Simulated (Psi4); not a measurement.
**CNO (nco radical) at UCAM-LDA0/STO-3G (density fitting)**

What is the vertical doublet–quartet gap of CNO (nco radical) at UCAM-LDA0/STO-3G (density fitting)? 

Program for the calculation: Psi4 1.11.

**Experimental background.**

From NIST CCCBDB, for the gas: dipole moment 0.64 D.

How close the calculation comes is told at the end.

## 1. The structure to begin with

CNO: 3 atoms, total charge 0, spin state doublet. SMILES: `[N]=C=O`. Geometry: relaxed at PBE0-D4/def2-TZVP.

Bond lengths: N1–C2 1.222 Å, C2–O3 1.171 Å. Angles: N1–C2–O3 180.0°.

## 2. Energy and gradient at UCAM-LDA0/STO-3G (density fitting)

job.json

```json
{
 "schema_name": "qcschema_input",
 "schema_version": 1,
 "molecule": {
  "schema_name": "qcschema_molecule",
  "schema_version": 2,
  "symbols": ["N", "C", "O"],
  "geometry": [1.82963283, 0.79954312, 1.09452937, -0.02607822, -0.01133836, -0.01568473, -1.80355461, -0.78820477, -1.07903362],
  "molecular_charge": 0,
  "molecular_multiplicity": 2,
  "fix_com": true,
  "fix_orientation": true
 },
 "driver": "gradient",
 "model": {
  "method": "cam-lda0",
  "basis": "STO-3G"
 },
 "keywords": {
  "reference": "uks",
  "scf_type": "df"
 }
}
```

Launch:

```bash
$ psi4 --qcschema job.json -n 1 --memory 1600MB
```

stdout:

```text
Psi4 1.11 release

gradient() will perform analytic gradient computation.

   => Loading Basis Set <=

    Name: STO-3G
    Role: ORBITAL
    Keyword: BASIS

         ---------------------------------------------------------
                                   SCF
                              UKS Reference
                        1 Threads,   1525 MiB Core
         ---------------------------------------------------------

  ==> Geometry <==

    Molecular point group: c1
    Full point group: C1

    Geometry (in Bohr), charge = 0, multiplicity = 2:

       Center              X                  Y                   Z               Mass
    ------------   -----------------  -----------------  -----------------  -----------------
         N            1.829632830000     0.799543120000     1.094529370000    14.003074004430
         C           -0.026078220000    -0.011338360000    -0.015684730000    12.000000000000
         O           -1.803554610000    -0.788204770000    -1.079033620000    15.994914619570

  Running in c1 symmetry.

  Rotational constants: A = 316765575.00319  B =      0.39294  C =      0.39294 [cm^-1]
  Rotational constants: A = 9496393033999.03320  B =  11779.93484  C =  11779.93483 [MHz]
  Nuclear repulsion =   52.268880537421680

  Charge       = 0
  Multiplicity = 2
  Electrons    = 21
  Nalpha       = 11
  Nbeta        = 10
[... 42 lines left out ...]
    0.2500   Short-range LDA exchange with error function kernel (erfc) [omega = 0.3333]
[... 85 lines left out ...]
   @DF-UKS iter SAD:  -163.98213223956125   -1.63982e+02   0.00000e+00
[... 2 lines left out ...]
   @DF-UKS iter   3:  -164.93066710967844   -2.11841e-01   8.37278e-03 DIIS/ADIIS
[... 2 lines left out ...]
   @DF-UKS iter   6:  -164.93981793004446   -6.78932e-05   7.59626e-05 DIIS
[... 2 lines left out ...]
   @DF-UKS iter   9:  -164.93982395997278   -6.45496e-08   1.51446e-06 DIIS
[... 2 lines left out ...]
   @DF-UKS iter  12:  -164.93982396192527   -1.26477e-11   6.23975e-09 DIIS
[... 10 lines left out ...]
   @S^2 Expected:                7.500000000E-01
[... 2 lines left out ...]
   @S   Observed:                5.000000000E-01
[... 39 lines left out ...]
    Nuclear Repulsion Energy =             52.2688805374216798
[... 2 lines left out ...]
    DFT Exchange-Correlation Energy =     -14.1303808564785811
[... 2 lines left out ...]
    Total Energy =                       -164.9398239619252706
[... 25 lines left out ...]
 Dipole Z            :          0.8655317           -1.0646717           -0.1991401
[... 57 lines left out ...]
  ==> DFT Potential <==

   => LibXC <=

    Version 7.1.2

   => Composite Functional: CAM-LDA0 <=

    CAM-LDA0 Exchange-Correlation Functional

    Deriv               =              1
    GGA                 =          FALSE
    Meta                =          FALSE

    Exchange Hybrid     =           TRUE
    MP2 Hybrid          =          FALSE

   => Exchange Functionals <=

    0.5000   Slater exchange [omega = 0.3333]
    0.2500   Short-range LDA exchange with error function kernel (erfc) [omega = 0.3333]

   => Exact (HF) Exchange <=

    0.2500            HF,LR [omega = 0.3333]
    0.2500               HF

   => Correlation Functionals <=

   => LibXC Density Thresholds  <==

    XC_HYB_LDA_XC_CAM_LDA0:  1.00E-15

   => Molecular Quadrature <=

    Radial Scheme          =       TREUTLER
    Pruning Scheme         =           NONE
    Nuclear Scheme         =       TREUTLER

    Blocking Scheme        =         OCTREE
    BS radius alpha        =              1
    Pruning alpha          =              1
    Radial Points          =             75
    Spherical Points       =            302
    Total Points           =          62391
    Total Blocks           =            539
    Max Points             =            256
    Max Functions          =             15
    Weights Tolerance      =       1.00E-15

  -Total Gradient:
     Atom            X                  Y                   Z
    ------   -----------------  -----------------  -----------------
       1       -0.060628702312    -0.026495753461    -0.036271123350
       2       -0.059676862059    -0.026081897110    -0.035701095900
       3        0.120313891773     0.052581325196     0.071977188758

	total time  =          0 seconds =       0.00 minutes

    Psi4 run time: 0:00:01.41
```

The result, in JSON:

```text
{
 "driver": "gradient",
 "model": {
  "method": "cam-lda0",
  "basis": "STO-3G"
 },
 "success": true,
 "return_result": [-0.060628702311909255, -0.026495753460714144, -0.036271123349879864, -0.05967686205859256, -0.02608189711035494, -0.03570109590012606, 0.1203138917733752, 0.05258132519561501, 0.07197718875754686],
 "properties": {
  "calcinfo_nbasis": 15,
  "calcinfo_nmo": 15,
  "calcinfo_nalpha": 11,
  "calcinfo_nbeta": 10,
  "calcinfo_natom": 3,
  "nuclear_repulsion_energy": 52.26888053742168,
  "return_energy": -164.93982396192527,
  "return_gradient": [-0.060628702311909255, -0.026495753460714144, -0.036271123349879864, -0.05967686205859256, -0.02608189711035494, -0.03570109590012606, 0.1203138917733752, 0.05258132519561501, 0.07197718875754686],
  "scf_one_electron_energy": -329.0965356092657,
  "scf_two_electron_energy": 126.0182119663973,
  "scf_xc_energy": -14.130380856478581,
  "scf_dipole_moment": [-0.3328486425989592, -0.14542184027273408, -0.19914008510974812],
  "scf_total_energy": -164.93982396192527,
  "scf_total_gradient": [-0.060628702311909255, -0.026495753460714144, -0.036271123349879864, -0.05967686205859256, -0.02608189711035494, -0.03570109590012606, 0.1203138917733752, 0.05258132519561501, 0.07197718875754686],
  "scf_iterations": 12
 }
}
```

It took 2.5 s on 1 thread of Intel Xeon Platinum 8488C (Sapphire Rapids), shared host; peak memory 0.21 GiB.

## 3. The quartet, same level

cno.in

```
memory 1600 mb

molecule m {
  0 4
  N      0.968200     0.423100     0.579200
  C     -0.013800    -0.006000    -0.008300
  O     -0.954400    -0.417100    -0.571000
  no_reorient
  no_com
}

set {
  reference uks
  scf_type  df
}

e, wfn = gradient("cam-lda0/STO-3G", return_wfn=True)
```

Launch:

```bash
$ psi4 -n 1 cno.in cno.out
```

cno.out:

```text
Psi4 1.11 release

gradient() will perform analytic gradient computation.

   => Loading Basis Set <=

    Name: STO-3G
    Role: ORBITAL
    Keyword: BASIS

         ---------------------------------------------------------
                                   SCF
                              UKS Reference
                        1 Threads,   1525 MiB Core
         ---------------------------------------------------------

  ==> Geometry <==

    Molecular point group: c1
    Full point group: C1

    Geometry (in Angstrom), charge = 0, multiplicity = 4:

       Center              X                  Y                   Z               Mass
    ------------   -----------------  -----------------  -----------------  -----------------
         N            0.968200000000     0.423100000000     0.579200000000    14.003074004430
         C           -0.013800000000    -0.006000000000    -0.008300000000    12.000000000000
         O           -0.954400000000    -0.417100000000    -0.571000000000    15.994914619570

  Running in c1 symmetry.

  Rotational constants: A = 316779266.42419  B =      0.39294  C =      0.39294 [cm^-1]
  Rotational constants: A = 9496803492474.58789  B =  11779.93480  C =  11779.93480 [MHz]
  Nuclear repulsion =   52.268880456139925

[... 47 lines left out ...]
    0.2500   Short-range LDA exchange with error function kernel (erfc) [omega = 0.3333]
[... 83 lines left out ...]
                           Total Energy        Delta E     RMS |[F,P]|
[... 3 lines left out ...]
   @DF-UKS iter   2:  -164.69352075964278   -1.49002e-02   1.01844e-02 ADIIS/DIIS
[... 2 lines left out ...]
   @DF-UKS iter   5:  -164.71168150792010   -7.66959e-04   2.55606e-04 ADIIS/DIIS
[... 2 lines left out ...]
   @DF-UKS iter   8:  -164.71171853222128   -1.26348e-07   3.57914e-06 DIIS
[... 2 lines left out ...]
   @DF-UKS iter  11:  -164.71171854831715   -9.72022e-12   8.95143e-09 DIIS
[... 10 lines left out ...]
   @S^2 Expected:                3.750000000E+00
[... 2 lines left out ...]
   @S   Observed:                1.500000000E+00
[... 37 lines left out ...]
    Nuclear Repulsion Energy =             52.2688804561399252
[... 2 lines left out ...]
    DFT Exchange-Correlation Energy =     -14.1779871434574130
[... 2 lines left out ...]
    Total Energy =                       -164.7117185483171511
[... 24 lines left out ...]
 Dipole Z            :          0.9339274           -1.0646717           -0.1307443
[... 57 lines left out ...]
  ==> DFT Potential <==

   => LibXC <=

    Version 7.1.2

   => Composite Functional: CAM-LDA0 <=

    CAM-LDA0 Exchange-Correlation Functional

    Deriv               =              1
    GGA                 =          FALSE
    Meta                =          FALSE

    Exchange Hybrid     =           TRUE
    MP2 Hybrid          =          FALSE

   => Exchange Functionals <=

    0.5000   Slater exchange [omega = 0.3333]
    0.2500   Short-range LDA exchange with error function kernel (erfc) [omega = 0.3333]

   => Exact (HF) Exchange <=

    0.2500            HF,LR [omega = 0.3333]
    0.2500               HF

   => Correlation Functionals <=

   => LibXC Density Thresholds  <==

    XC_HYB_LDA_XC_CAM_LDA0:  1.00E-15

   => Molecular Quadrature <=

    Radial Scheme          =       TREUTLER
    Pruning Scheme         =           NONE
    Nuclear Scheme         =       TREUTLER

    Blocking Scheme        =         OCTREE
    BS radius alpha        =              1
    Pruning alpha          =              1
    Radial Points          =             75
    Spherical Points       =            302
    Total Points           =          62391
    Total Blocks           =            539
    Max Points             =            256
    Max Functions          =             15
    Weights Tolerance      =       1.00E-15

  -Total Gradient:
     Atom            X                  Y                   Z
    ------   -----------------  -----------------  -----------------
       1       -0.270071365088    -0.117995000967    -0.161581161904
       2        0.091730254597     0.040031428503     0.054897367015
       3        0.178349675437     0.077967351141     0.106688906381

	total time  =          0 seconds =       0.00 minutes

    Psi4 run time: 0:00:01.34
```

It took 2.4 s on 1 thread of Intel Xeon Platinum 8488C (Sapphire Rapids), shared host; peak memory 0.21 GiB.

## 4. Results

Level: UCAM-LDA0/STO-3G (density fitting).

| quantity | value |
| --- | --- |
| doublet: total energy | -164.93982 Eh |
| doublet: dipole moment | 1.05 D |
| doublet: HOMO energy (highest over α and β) | -7.12 eV |
| doublet: LUMO energy (lowest over α and β) | -2.18 eV |
| doublet: ⟨S²⟩ | 0.773 |
| doublet: largest force on an atom | 7.700 eV/Å |
| quartet: total energy | -164.71172 Eh |
| quartet: dipole moment | 0.69 D |
| quartet: HOMO energy (highest over α and β) | -0.71 eV |
| quartet: ⟨S²⟩ | 3.770 |
| quartet: largest force on an atom | 17.283 eV/Å |
| vertical energy of the quartet above the doublet | 6.207 eV |

What this shows: At this shape the quartet lies 6.21 eV (599 kJ/mol) above the doublet. The largest force (doublet) is 7.70 eV/Å: the shape isn't a stationary point for this species at this level. The measured dipole moment is 0.64 D (NIST CCCBDB); the computed value is 0.41 D (65 %) too high.
